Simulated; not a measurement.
### Question
Ge (diamond, Fd-3m) is relaxed with DFT-r²SCAN with PAW potentials. What lattice parameters of the conventional cell result?

### Answer
a = 5.672 Å.

### Question
Is it a metal or does it have a gap at this level?

### Answer
A gap of 0.37 eV, direct.

Measured, for comparison: gap (eV) 0.79 [static lattice; as given in Anna Miglio, Véronique Brousseau-Couture, Emile Godbout et al., npj Computational Materials (2020), arXiv:2011.12765] against 0.37 (no spin–orbit coupling); a (Å) 5.644 [static lattice; 0 K; as given in Daniel Mejia-Rodriguez, S. B. Trickey, Physical review. B. (2018), arXiv:1807.09216] against 5.672. The calculation is for a static lattice.

The r²SCAN relaxation kept the symmetry of its start. Scalar-relativistic: spin–orbit coupling is off unless named, which matters more the heavier the elements.

Potentials: the earlier of the program's two PAW sets. The files were generated under PBE; for other functionals the program regenerates the frozen cores, and for LDA and PBEsol the local potential too.
